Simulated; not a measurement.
# BSiH2+ (triplet): wave-function methods side by side, def2-QZVPP

How much of the correlation energy of BSiH2+ (triplet) does each wave-function method recover here?

Computed with an electronic-structure code, Gaussian basis. Level: def2-QZVPP, core rule «outside noble gas», up to 6 orbitals frozen.

Plan: UHF; ROHF; CCSD(T) on UHF.

## (1) The geometry

The geometry is a PBE0/def2-TZVP stationary point (not a proven minimum) of the parent state, kept for this charge and spin.

4 atoms, charge 1, spin multiplicity 3.

Atoms are counted from 1 here; the program's logs count them from 0.

Bond lengths: Si1–B2 1.871 Å, Si1–H3 1.488 Å, Si1–H4 1.488 Å. Angles: B2–Si1–H3 125.4°, B2–Si1–H4 125.4°, H3–Si1–H4 109.2°.

Coordinates:

```xyz
4
charge 1, multiplicity 3
Si    0.00000    0.00000    0.45179
B     0.00000    0.00000   -1.41877
H     0.00000    1.21269    1.31437
H     0.00000   -1.21269    1.31437
```

In the tables R marks a restricted open-shell determinant and U an unrestricted one; energies count from the table's Hartree-Fock row.

## (2) UHF

The input, in.yaml:

```yaml
crystal:
  periodic: [false, false, false]
  atoms:
    - {symbol: Si, position_ang: [0.000000, 0.000000, 0.451790]}
    - {symbol: B, position_ang: [0.000000, 0.000000, -1.418773]}
    - {symbol: H, position_ang: [0.000000, 1.212692, 1.314369]}
    - {symbol: H, position_ang: [0.000000, -1.212692, 1.314369]}
basis:
  gaussian: {orbitals: "def2-QZVPP.json"}
total_charge: 1
magnetization: {spin_polarized: true, initial_magnetization: 2}
hamiltonian: {xc: hf}
output: {orbitals: {seedname: orbitals}}
```

Launch:

```sh
$ dft run in.yaml --threads 1 --pin off --events-out ev --progress --plain --max-ram 2393MiB
```

Output:

```text
Functional definition: HF
  name "HF"
  cite "Fock, Z. Phys. 61, 126 (1930) doi:10.1007/BF01340294"
  parent pbe
  exchange = exact_x
  correlation = 0
795 factors; their error is unknown
mean field evaluation 1: about -8552.4968 eV, gradient 1.1e1 eV
mean field evaluation 2: about -8554.0224 eV, gradient 4.9e0 eV
mean field evaluation 4: about -8554.5398 eV, gradient 1.1e0 eV
mean field evaluation 8: about -8554.6130 eV, gradient 1.2e-1 eV
mean field evaluation 16: about -8554.6408 eV, gradient 1.9e-5 eV
mean field evaluation 32: about -8553.9709 eV, gradient 1.6e0 eV
mean field -8554.64076439 eV, -314.3772495476 hartree, gradient 2.1e-5 eV, S^2 2.006126; 3 other end points of the search recorded, 0 dependent functions left out
reference -8554.64076439 eV, -314.3772495476 hartree; 11, 9 occupied and 176, 178 virtual orbitals, 795 factors
Total energy: -8554.64076439 eV, -314.3772495476 hartree
```

Run time: 8 s. Hardware: 1 thread of Arm Neoverse V2, shared host; peak memory 0.37 GiB.

From the report: ⟨S²⟩ of the determinant 2.006 (pure triplet: 2.00).

## (3) ROHF

in.yaml: that of step 2 with these lines changed.

```diff
@@ -10,3 +10,3 @@
 total_charge: 1
-magnetization: {spin_polarized: true, initial_magnetization: 2}
+magnetization: {spin_polarized: false, initial_magnetization: 2}
 hamiltonian: {xc: hf}
```

Launched as before.

Output:

```text
Functional definition: HF
  name "HF"
  cite "Fock, Z. Phys. 61, 126 (1930) doi:10.1007/BF01340294"
  parent pbe
  exchange = exact_x
  correlation = 0
795 factors; their error is unknown
mean field evaluation 1: about -8552.5729 eV, gradient 1.1e1 eV
mean field evaluation 2: about -8554.0546 eV, gradient 6.1e0 eV
mean field evaluation 4: about -8554.5222 eV, gradient 1.1e0 eV
mean field evaluation 8: about -8554.5544 eV, gradient 6.0e-2 eV
mean field evaluation 16: about -8554.5815 eV, gradient 8.3e-5 eV
mean field evaluation 32: about -8554.0481 eV, gradient 2.9e0 eV
mean field -8554.58149125 eV, -314.3750712999 hartree, gradient 8.2e-6 eV, S^2 2.000000; 3 other end points of the search recorded, 0 dependent functions left out
reference -8554.58149125 eV, -314.3750712999 hartree; 11, 9 occupied and 176, 178 virtual orbitals, 795 factors
Total energy: -8554.58149125 eV, -314.3750712999 hartree
```

It took 7.5 s on 1 thread of Arm Neoverse V2, shared host; peak memory 0.36 GiB.

## (4) CCSD(T) on UHF

in.yaml: that of step 3 with these lines changed.

```diff
@@ -10,4 +10,3 @@
 total_charge: 1
-magnetization: {spin_polarized: false, initial_magnetization: 2}
-hamiltonian: {xc: hf}
-output: {orbitals: {seedname: orbitals}}
+magnetization: {spin_polarized: true, initial_magnetization: 2}
+correlation: {method: ccsd_t, electrons: outside_noble_gas}
```

Launch:

```sh
$ dft run in.yaml --threads 4 --pin off --events-out ev --progress --plain --max-ram 9574MiB
```

Output:

```text
Functional definition: HF
  name "HF"
  cite "Fock, Z. Phys. 61, 126 (1930) doi:10.1007/BF01340294"
  parent pbe
  exchange = exact_x
  correlation = 0
1102 factors; integrals over basis functions are off by at most 8.9e-4 eV
mean field evaluation 1: about -8552.5202 eV, gradient 1.1e1 eV
mean field evaluation 2: about -8552.5230 eV, gradient 1.1e1 eV
mean field evaluation 4: about -8554.4087 eV, gradient 2.4e0 eV
mean field evaluation 8: about -8554.6341 eV, gradient 3.4e-1 eV
mean field evaluation 16: about -8554.4058 eV, gradient 2.4e0 eV
mean field evaluation 32: about -8553.6857 eV, gradient 5.0e-4 eV
mean field evaluation 64: about -8552.3159 eV, gradient 9.4e-4 eV
mean field evaluation 96: about -8548.8665 eV, gradient 1.2e1 eV
mean field evaluation 128: about -8552.3153 eV, gradient 8.3e0 eV
mean field evaluation 160: about -8552.3159 eV, gradient 3.7e-4 eV
mean field -8554.64095775 eV, -314.3772566535 hartree, gradient 8.0e-6 eV, S^2 2.006126; 5 other end points of the search recorded, 0 dependent functions left out
determinant -8554.64095775 eV, -314.3772566535 hartree, with singles and doubles -8559.55455803 eV, -314.5578281331 hartree
determinant -8553.68565854 eV, -314.3421500551 hartree, with singles and doubles -8558.40846153 eV, -314.5157098638 hartree
determinant -8552.31588506 eV, -314.2918118081 hartree, with singles and doubles -8557.33459978 eV, -314.4762461722 hartree
6 core orbitals not correlated: weight in the atoms' cores, before any rotation towards them, 1.000 or more for the frozen orbitals, at most 0.000 for the correlated occupied ones
reference -8554.64095775 eV, -314.3772566535 hartree; 5, 3 occupied and 176, 178 virtual orbitals, 1102 factors
second order -3.91642798 eV of doubles, -0.00000000 eV of singles
cycle   1  -4.71920600 eV  change   -4.2e-1 eV  update   2.6e-2
cycle   2  -4.73925048 eV  change   -2.0e-2 eV  update   7.8e-3
cycle   3  -4.74522487 eV  change   -6.0e-3 eV  update   4.2e-3
cycle   4  -4.74969483 eV  change   -4.5e-3 eV  update   2.0e-3
cycle   5  -4.75079164 eV  change   -1.1e-3 eV  update   7.8e-4
cycle   6  -4.75091008 eV  change   -1.2e-4 eV  update   2.2e-4
cycle   7  -4.75094196 eV  change   -3.2e-5 eV  update   6.5e-5
cycle   8  -4.75093646 eV  change    5.5e-6 eV  update   2.5e-5
cycle   9  -4.75092436 eV  change    1.2e-5 eV  update   1.0e-5
cycle  10  -4.75092080 eV  change    3.6e-6 eV  update   4.2e-6
perturbative correction -0.17331261 eV, -0.0063691211 hartree
Total energy: -8559.56519116 eV, -314.5582188936 hartree
```

It took 16 s on 4 threads of Arm Neoverse V2, shared host; peak memory 2.8 GiB.

From the report: ⟨S²⟩ of the determinant 2.006 (pure triplet: 2.00); correlation -4.9242 eV; T1 0.026; largest double amplitude 0.05.

## (5) The ladder

No level here is safe as a reference; UCCSD(T) serves as a yardstick only. Rows without a time are mean-field rows or come out of runs for another level: lower rungs of the coupled-cluster runs, or the Hartree-Fock search.

| method | energy from the lowest ROHF (meV) | from UCCSD(T) (meV) | time |
| --- | --- | --- | --- |
| ROHF | 0.0 | +4983.7 |  |
| UHF | -59.5 | +4924.2 |  |
| UMP2 | -3975.9 | +1007.8 |  |
| UCCSD | -4810.4 | +173.3 |  |
| UCCSD(T) | -4983.7 | 0 | 16 s |

## (6) What came out

| quantity | value |
| --- | --- |
| UCCSD(T) from the ROHF energy | -4.9837 eV |
| UMP2 from UCCSD(T) | +1007.8 meV |
